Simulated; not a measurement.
Property card for Hf

Hf:
```xyz
2
Lattice="3.2047 0.0000 0.0000 -1.6023 2.7753 0.0000 0.0000 0.0000 5.0673" Properties=species:S:1:pos:R:3 pbc="T T T"
Hf     0.0000     1.8502     1.2668
Hf     1.6023     0.9251     3.8005
```

Space group P6_3/mmc (No. 194), hcp (Mg type); conventional cell a = b = 3.2047 Å, c = 5.0673 Å, α = β = 90.00°, γ = 120.00°.

Method: the unnamed program at the PBE level (PAW). Geometry: relaxed at this level of theory. Other levels are named where they apply.

**Cell and energy**

```
Property              Result
---------------  -----------
Volume per atom     22.53 Å³
Density          13.15 g/cm³
```

**Electronic structure**

```
Quantity                                                                    Result
------------------------------------  --------------------------------------------
Electronic character                                             metallic (no gap)
Density of states at the Fermi level  0.70 states/eV per atom (mean over ±0.08 eV)
Gap with spin–orbit coupling                                       none (metallic)
```

**Mechanics**

```
Property                             Result
----------------------------------  -------
Bulk modulus (Birch–Murnaghan fit)  107 GPa
Pressure derivative B′                  3.4
```

Measured values beside these (the calculation is for a static lattice, so differences also hold thermal and zero-point effects unless the basis says static lattice):

```tsv
quantity	measured	PBE	basis and source
V (Å³/atom)	22.30	22.53	static lattice; 0 K; as given in K. Lejaeghere, V. Van Speybroeck, G. Van Oost et al., Critical reviews in solid state and materials sciences (2013), arXiv:1204.2733
B₀ (GPa)	110	107	static lattice; 0 K; zero-point energy and finite temperature contributions removed; as given in Vázquez-Parga, Fernández-Martínez, Viñes, J. Chem. Theory Comput. (2023), doi:10.1021/acs.jctc.3c00612
```

The PBE relaxation kept the symmetry of its start. No spin polarisation was allowed. Axis ratios of metals converge slowly with the k-mesh, so a and c are less sure than the volume. Scalar-relativistic: spin–orbit coupling is off unless named, which matters more the heavier the elements.

Potentials: the earlier of the program's two PAW sets.
